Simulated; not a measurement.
**SnTe: computed property card**

SnTe:
Space group Fm-3m (No. 225); a = b = c = 6.4095 Å, α = β = γ = 90.00°

| atom | site | symmetry | x | y | z |
|---|---|---|---|---|---|
| Sn | 4a | m-3m | 0.0000 | 0.0000 | 0.0000 |
| Te | 4b | m-3m | 0.5000 | 0.5000 | 0.5000 |
(The calculation used a cell of 2 atoms; values per cell refer to that cell.)

Space group Fm-3m (No. 225), rock salt; conventional cell a = b = c = 6.410 Å, α = β = γ = 90.00°.

Method: DFT-PBE with PAW potentials. Structure relaxed to zero pressure with the same functional. Other levels are named where they apply.

**Cell and energy**

```
Quantity                                                       Value
-----------------------------------------------------  -------------
Volume per atom                                             32.91 Å³
Density                                                   6.21 g/cm³
Formation energy from the elements (no fitted shifts)  -0.29 eV/atom
```

**Electronic structure**

```
Quantity                                                         Value
----------------------------  ----------------------------------------
Band gap                                              0.05 eV (direct)
Valence-band maximum                                              at L
Conduction-band minimum                    at L (4 equivalent valleys)
Gap with spin–orbit coupling  0.11 eV (the band order may be inverted)
```

**Mechanics**

```
Property                              Result
----------------------------------  --------
Bulk modulus (Birch–Murnaghan fit)  40.2 GPa
Pressure derivative B′                   4.4
```

Measured values beside these (the calculation is for a static lattice, so differences also hold thermal and zero-point effects unless the basis says static lattice):

| quantity | measured | PBE | basis and source |
|---|---|---|---|
| gap (eV) | 0.30 | 0.05 (0.11 with spin–orbit coupling) | bulk gap, ARPES or transport; rounded; 0 K or low temperature; 4 K; as given in Yoichi Ando, Journal of the Physical Society of Japan (2013), arXiv:1304.5693 |
| a (Å) | 6.316 | 6.410 | room temperature; as given in Ayanesh Maiti, Ankita Singh, Kartik K. Iyer et al., Applied Physics Letters (2022), arXiv:2109.01420 |
| B₀ (GPa) | 37.8 | 40.2 | temperature not stated; as given in Cormac Toher, Corey Oses, Jose J. Plata et al., Physical Review Materials (2017), arXiv:1611.05714 |
| ΔH_f (eV/atom) | -0.31 | -0.29 | room temperature; 298 K; as given in Amanda Wang, Ryan Kingsbury, Matthew McDermott et al., Scientific Reports (2021), doi:10.1038/s41598-021-94550-5 |

Symmetry was held in the PBE relaxation. The references are the lowest solids computed at this level, not always the standard phases. Scalar-relativistic: spin–orbit coupling is off unless named, which matters more the heavier the elements.

Potentials: the earlier of the program's two PAW sets.
